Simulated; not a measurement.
**P2H4 (singlet): one geometry, many settings**

Aim: run P2H4 (singlet) at one geometry under a spread of methods and options, and see what each costs and gives.

Program: an electronic-structure code, Gaussian basis. Level of theory: the settings change from run to run. These are calculated values, not measurements.

19 further runs of the same task are left out: 3 for a known fault of the program, 8 that didn't finish, 8 set aside as unsound or not needed.

## 1. The geometry

The geometry is a PBE0/def2-TZVP stationary point (not a proven minimum).

6 atoms, charge 0, spin multiplicity 1.

Atoms are counted from 1 here; the program's logs count them from 0.

Bond lengths: P1–P2 2.228 Å, P1–H3 1.422 Å, P1–H4 1.422 Å, P2–H5 1.422 Å, P2–H6 1.422 Å. Angles: P2–P1–H3 93.6°, P2–P1–H4 93.6°, H3–P1–H4 92.0°, P1–P2–H5 93.6°, P1–P2–H6 93.6°, H5–P2–H6 92.0°.

## 2. NEVPT4(SD)(4,4)/STO-3G

The input, in.yaml:

```yaml
crystal:
  periodic: [false, false, false]
  atoms:
    - {symbol: P, position_ang: [-0.131922, 0.000000, 1.106074]}
    - {symbol: P, position_ang: [0.131922, 0.000000, -1.106074]}
    - {symbol: H, position_ang: [0.834303, -1.022760, 1.311716]}
    - {symbol: H, position_ang: [0.834305, 1.022759, 1.311716]}
    - {symbol: H, position_ang: [-0.834305, -1.022759, -1.311716]}
    - {symbol: H, position_ang: [-0.834303, 1.022760, -1.311716]}
basis:
  gaussian: {orbitals: STO-3G}
correlation: {method: fic_nevpt4_sd, electrons: all, active_space: {window: {electrons: 4, orbitals: 4}, states: [{multiplicity: 1, weights: [0.5, 1, 1]}, {multiplicity: 3, weights: [1]}]}}
scf: {lower_state_search: off}
```

On the command line:

```bash
> dft run in.yaml --threads 1 --pin off --events-out ev --progress --plain --max-ram 2393MiB
```

The program printed:

```text
Functional definition: HF
  name "HF"
  cite "Fock, Z. Phys. 61, 126 (1930) doi:10.1007/BF01340294"
  parent pbe
  exchange = exact_x
  correlation = 0
these checks for a lower state are left out or cut short: stability, starts, cluster_reference, orbital_swaps, neighbouring_geometries, increment
377 factors; integrals over basis functions are off by at most 2.6e-8 eV
mean field evaluation 1: about -18398.4789 eV, gradient 3.8e0 eV
mean field evaluation 2: about -18398.5155 eV, gradient 3.8e0 eV
mean field evaluation 4: about -18398.6039 eV, gradient 2.0e-1 eV
mean field evaluation 8: about -18398.6042 eV, gradient 2.0e-6 eV
mean field -18398.60418860 eV, -676.1362329093 hartree, gradient 2.0e-6 eV, S^2 0.000000; 0 other end points of the search recorded, 0 dependent functions left out
reference -18398.60418860 eV, -676.1362329093 hartree; 17, 17 occupied and 5, 5 virtual orbitals, 377 factors
state -18398.82883320 eV, -676.1444884460 hartree
state -18389.09007021 eV, -675.7865955072 hartree
state -18388.23065974 eV, -675.7550127552 hartree
state -18398.82883320 eV, -676.1444884460 hartree; corrected -18401.62056396 eV, -676.2470826590 hartree
state -18389.09007021 eV, -675.7865955072 hartree; corrected -18392.58215982 eV, -675.9149274336 hartree
state -18388.23065974 eV, -675.7550127552 hartree; corrected -18390.96940397 eV, -675.8556597489 hartree
state -18392.39115740 eV, -675.9079082239 hartree
state -18392.39115740 eV, -675.9079082239 hartree; corrected -18395.05556102 eV, -676.0058232511 hartree
Total energy: -18394.11925908 eV, -675.9714147895 hartree
Checks for a lower state left out: stability, starts, cluster_reference, orbital_swaps, neighbouring_geometries, increment
```

It took 3.4 s on 1 thread of Intel Xeon at 2.50GHz, shared host.

From the report: 20 determinants; active occupations (of the averaged states) 1.73, 1.36, 0.90, 0.01.

## 3. MP2 on UHF/6-31G

Edit in.yaml of step 2 so:

```diff
@@ -10,4 +10,5 @@
 basis:
-  gaussian: {orbitals: STO-3G}
-correlation: {method: fic_nevpt4_sd, electrons: all, active_space: {window: {electrons: 4, orbitals: 4}, states: [{multiplicity: 1, weights: [0.5, 1, 1]}, {multiplicity: 3, weights: [1]}]}}
-scf: {lower_state_search: off}
+  gaussian: {orbitals: 6-31G, fitting: {mean_field: def2-universal-jkfit}}
+magnetization: {spin_polarized: true, initial_magnetization: 0}
+correlation: {method: mp2, electrons: outside_noble_gas}
+accuracy: high
```

The command is unchanged.

The program printed:

```text
Functional definition: HF
  name "HF"
  cite "Fock, Z. Phys. 61, 126 (1930) doi:10.1007/BF01340294"
  parent pbe
  exchange = exact_x
  correlation = 0
328 factors; integrals over basis functions are off by at most 8.7e-2 eV
mean field evaluation 1: about -18602.4948 eV, gradient 7.3e0 eV
mean field evaluation 2: about -18603.0317 eV, gradient 1.5e0 eV
mean field evaluation 4: about -18603.0711 eV, gradient 6.0e-2 eV
mean field -18603.07118871 eV, -683.6502565704 hartree, gradient 2.1e-8 eV, S^2 0.000000; 0 other end points of the search recorded, 0 dependent functions left out
10 core orbitals not correlated: weight in the atoms' cores, before any rotation towards them, 1.000 or more for the frozen orbitals, at most 0.000 for the correlated occupied ones
reference -18603.07118871 eV, -683.6502565704 hartree; 7, 7 occupied and 17, 17 virtual orbitals, 328 factors
second order -3.21016752 eV of doubles, -0.00000000 eV of singles
Total energy: -18606.28135623 eV, -683.7682280510 hartree
```

Wall time 0.55 s (1 thread of Intel Xeon at 2.50GHz, shared host).

From the report: ⟨S²⟩ of the determinant 0.000 (pure singlet: 0.00).

## 4. CASSCF(2,4)/6-31G*

Edit in.yaml of step 3 so:

```diff
@@ -10,5 +10,5 @@
 basis:
-  gaussian: {orbitals: 6-31G, fitting: {mean_field: def2-universal-jkfit}}
-magnetization: {spin_polarized: true, initial_magnetization: 0}
-correlation: {method: mp2, electrons: outside_noble_gas}
+  gaussian: {orbitals: "6-31G*"}
+correlation: {active_space: {window: {electrons: 2, orbitals: 4}}}
 accuracy: high
+output: {forces: true}
```

The command is unchanged.

The program printed:

```text
Functional definition: HF
  name "HF"
  cite "Fock, Z. Phys. 61, 126 (1930) doi:10.1007/BF01340294"
  parent pbe
  exchange = exact_x
  correlation = 0
956 factors; integrals over basis functions are off by at most 4.0e-9 eV
mean field evaluation 1: about -18604.9084 eV, gradient 1.2e1 eV
mean field evaluation 2: about -18604.9493 eV, gradient 1.2e1 eV
mean field evaluation 4: about -18605.7456 eV, gradient 7.7e-1 eV
mean field evaluation 8: about -18605.7508 eV, gradient 4.0e-4 eV
mean field -18605.75084758 eV, -683.7487322177 hartree, gradient 1.7e-8 eV, S^2 0.000000; 0 other end points of the search recorded, 0 dependent functions left out
reference -18605.75084758 eV, -683.7487322177 hartree; 17, 17 occupied and 29, 29 virtual orbitals, 956 factors
state -18606.20668227 eV, -683.7654838337 hartree
the calculation of the forces begins
Total energy: -18606.20668227 eV, -683.7654838337 hartree
Atom 0 at    -0.131922     0.000000     1.106074 Å, force     1.015869    -0.000001     0.307168 eV/Å
Atom 1 at     0.131922     0.000000    -1.106074 Å, force    -1.015869     0.000001    -0.307168 eV/Å
Atom 2 at     0.834303    -1.022760     1.311716 Å, force    -0.389205     0.186459     0.085757 eV/Å
Atom 3 at     0.834305     1.022759     1.311716 Å, force    -0.389205    -0.186458     0.085757 eV/Å
Atom 4 at    -0.834305    -1.022759    -1.311716 Å, force     0.389205     0.186458    -0.085757 eV/Å
Atom 5 at    -0.834303     1.022760    -1.311716 Å, force     0.389205    -0.186459    -0.085757 eV/Å
Dipole moment:     0.000000    -0.000000     0.000000 e Å
```

Wall time 22 s (1 thread of Intel Xeon at 2.50GHz, shared host).

From the report: 16 determinants; active occupations 1.97, 0.02, 0.00, 0.00.

## 5. All runs side by side

```tsv
level	correlated	functions	energy (eV)	time
NEVPT4(SD)(4,4)/STO-3G (mean of several states)	all	22	-18394.1193	3.4 s
MP2 on UHF/6-31G	outside noble gas	34	-18606.2814	0.55 s
CASSCF(2,4)/6-31G*		46	-18606.2067	22 s
```

## 6. Outcome

| quantity | value |
| --- | --- |
| runs | 3 |
| quickest | MP2 on UHF/6-31G, 0.55 s |
| slowest | CASSCF(2,4)/6-31G*, 22 s |

**Reading.** Total energies in different bases, with other cores or another treatment of relativity can't be set against each other. CASSCF(2,4)/6-31G* took 39 times as long as MP2 on UHF/6-31G; the jobs differ in more than the method.
